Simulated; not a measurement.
A run. Input:

Input:
```yaml
crystal:
  lattice:
    - [0.0, 3.3317564851, 3.3317564851]
    - [3.3317564851, 0.0, 3.3317564851]
    - [3.3317564851, 3.3317564851, 0.0]
  atoms:
    - { symbol: Sn, position: [0.0, 0.0, 0.0] }
    - { symbol: Mg, position: [0.25, 0.25, 0.25] }
    - { symbol: Mg, position: [0.75, 0.75, 0.75] }
kpoints:
  mp_grid: { grid: [11, 11, 11] }
hamiltonian:
  xc: lda
  pseudopotentials: { kind: paw }
scf:
  occupations: { method: fermi_dirac, width: 0.1 }
phonons:
  method: dfpt
  response_accuracy: low
  eigenvectors: true
  rigid_motions: translations
```

Output (shortened):

```
Pseudopotential: Sn, paw, valence charge 14
Pseudopotential: Mg, paw, valence charge 10
Functional definition: SPW92
Crystal: 3 atoms, lattice volume = 73.969 Å³
Basis set: ecut = 420 eV, 1459 PW (Γ), exchange–correlation on 64×64×64 points (8 copies of the dense FFT grid, shifted against one another)
Bands: 21, of which v1, the nominal top of the filled ones, is band 17 counted from 1 (16 counted from 0)
Symmetry: 48 space group operations
k-points: 126 of 1331 (irreducible under 8 space group operations, time reversal used)
SCF iter   1: F=—  HF=-9683.469859 eV  |F-HF|=—  |Δ(HF+E_count)|=         —  Δρ=7.79e-3  dr2=2.61e-2  ethr=1.77e-3  ⟨swp⟩=6.1  Hψ=13249  notcnv=0
preconditioner: auto → Kerker (q_TF=auto, 2.397 Å⁻¹)
SCF iter   2: F=—  HF=-9683.460049 eV  |F-HF|=—  |Δ(HF+E_count)|=   9.81e-3  Δρ=3.89e-3  dr2=1.00e-2  ethr=7.67e-5  ⟨swp⟩=2.0  Hψ=5729  notcnv=0
SCF iter   3: F=—  HF=-9683.458155 eV  |F-HF|=—  |Δ(HF+E_count)|=   1.89e-3  Δρ=1.05e-3  dr2=1.67e-3  ethr=2.95e-5  ⟨swp⟩=2.0  Hψ=4537  notcnv=0
SCF iter   4: F=—  HF=-9683.457904 eV  |F-HF|=—  |Δ(HF+E_count)|=   2.51e-4  Δρ=2.62e-4  dr2=1.35e-4  ethr=4.91e-6  ⟨swp⟩=2.0  Hψ=3011  notcnv=0
SCF iter   5: F=—  HF=-9683.457910 eV  |F-HF|=—  |Δ(HF+E_count)|=   6.34e-6  Δρ=1.45e-4  dr2=2.56e-5  ethr=3.96e-7  ⟨swp⟩=2.1  Hψ=3447  notcnv=0
SCF iter   6: F=—  HF=-9683.457911 eV  |F-HF|=—  |Δ(HF+E_count)|=   7.34e-7  Δρ=5.78e-5  dr2=5.34e-6  ethr=7.54e-8  ⟨swp⟩=2.0  Hψ=3339  notcnv=0
SCF iter   7: F=—  HF=-9683.457911 eV  |F-HF|=—  |Δ(HF+E_count)|=   2.41e-7  Δρ=9.01e-6  dr2=7.59e-8  ethr=1.57e-8  ⟨swp⟩=2.0  Hψ=3075  notcnv=0
SCF iter   8: F=—  HF=-9683.457911 eV  |F-HF|=—  |Δ(HF+E_count)|=   3.92e-7  Δρ=2.80e-6  dr2=6.20e-9  ethr=2.23e-10  ⟨swp⟩=3.0  Hψ=4572  notcnv=0
SCF iter  10: F=-9683.457911 eV  HF=-9683.457911 eV  |F-HF|=1.82e-12  |Δ(HF+E_count)|=  4.37e-11  Δρ=7.84e-8  dr2=2.92e-12  ethr=1.00e-12  ⟨swp⟩=4.9  Hψ=12581  notcnv=0
the search or the solves at the SCF's close seem to have found levels that the self-consistency loop had missed (the run counts 2) …
SCF 1 converged in 10 iterations: F = -9683.457911 eV  dr2 = 2.92e-12
DFPT response loops at Γ: preconditioner auto → Kerker (q_TF=auto, 2.397 Å⁻¹) (partly filled bands, converged f_vac=0.029) …
SCF converged after 10 iterations
Free energy (F): -9683.457911 eV
Harris-Foulkes:  -9683.457911 eV  (|F-HF|=1.82e-12)
Internal energy: -9683.447340 eV  (E = F + TS)
E sigma→0 (E₀):  -9683.452626 eV
Entropy (-TS):   -0.010571 eV (-3.524 meV/atom)
Fermi energy:    7.199043 eV
--- Per-component energies (eV) ---
  E_band       = -816.731177
  E_kinetic    = 342.311990
  E_local      = -4331.916803  (includes V_loc(G=0)·N_el)
  E_nonlocal   = 165.179078
  E_hartree    = 1798.916944
  E_xc         = -436.721129
  E_vxc        = -173.778726  (∫ρ·V_xc dr)
  E_paw        = -4539.493351  (= ΣΔE_a)
  E_vpaw       = -416.360618  (= ΣTr[D̂ρ^β])
  E_aug_tail   = -0.000003  (compensation charges beyond the density's cutoff)
  E_ewald      = -2682.449923
  E_core_change = 0.725857  (= ΣΔE_core)
  E_smearing   = -0.010571  (= −TS)
  E_closure    = 0.000000  (closes the sum)
  Σ components = -9683.457911   (vs F -9683.457911, Δ=0.00e0)
  [band-id]    e_kinetic+e_local+e_nonlocal+2·e_hartree+e_vxc+e_vpaw+e_augmentation_tail = -816.731194   (vs E_band -816.731177, Δ=-1.65e-5)
--- Band table (eV; the first three rows and the last of 126) ---
  k-point 0: bands = ["-68.5617", "-68.5602", "-35.9914", "-35.9914", "-35.9914", "-35.9827", "-35.9827", "-35.9827", "-13.6989", "-13.6989", "-13.6989", "-13.6554", "-13.6554", "-2.1282", "7.2174", "7.2174", "7.2174", "8.7398", "9.4571", "9.4571", "9.4571"]
  k-point 1: bands = ["-68.5617", "-68.5602", "-35.9912", "-35.9912", "-35.9912", "-35.9829", "-35.9829", "-35.9829", "-13.6989", "-13.6986", "-13.6986", "-13.6553", "-13.6553", "-2.0584", "6.3845", "7.1070", "7.1070", "8.9326", "9.6308", "9.6308", "9.8395"]
  k-point 2: bands = ["-68.5616", "-68.5603", "-35.9907", "-35.9907", "-35.9907", "-35.9835", "-35.9834", "-35.9834", "-13.6988", "-13.6978", "-13.6978", "-13.6552", "-13.6552", "-1.8541", "5.1181", "6.8719", "6.8719", "8.6142", "9.9270", "9.9270", "10.9697"]
  k-point 125: bands = ["-68.5610", "-68.5609", "-35.9929", "-35.9925", "-35.9879", "-35.9864", "-35.9818", "-35.9815", "-13.6982", "-13.6965", "-13.6912", "-13.6563", "-13.6531", "-0.2743", "3.2263", "3.4200", "4.6050", "9.2939", "10.3302", "10.7352", "10.8571"]
--- Phonons (Γ-DFPT): 2 representative perturbations + reference, on 126 of 1331 k-points (Σ response iterations 6) ---
  ASR residual: 8.683e-5 → 0.000e0 eV/Å²; symmetrization residual: 1.965e-5 eV/Å²
  ASR residual per site (eV/Å²): 1.33e-5 8.68e-5 8.68e-5
  Γ frequencies (cm⁻¹): 0.00 0.00 0.00 196.04 196.04 196.04 220.15 220.15 220.15
  non-analytic LO–TO correction: not included (Born effective charges unavailable; polar crystals: no LO–TO splitting at Γ)
```

Cost: roughly 50 core-seconds on shared cores.

Space group Fm-3m (fluorite or antifluorite type). The LDA relaxation kept the symmetry of its start; of distortions, only those at the zone centre were tested. The volume moved by -16 % from the start of the relaxation. The measured gap is 0.36 eV (indirect, Γ–X; temperature not stated; as given in Byungki Ryu, Sungjin Park, Eun-Ae Choi et al., Journal of the Korean Physical Society (2019), arXiv:1905.06140), which this level misses. As this level gives no gap, phonon frequencies hold no LO–TO term and depend on the k-mesh and smearing (Fermi–Dirac, 0.1 eV here). Spin–orbit coupling is left out wherever it is not named.

Potentials: the later of the program's two PAW sets.

The program is a plane-wave DFT code.
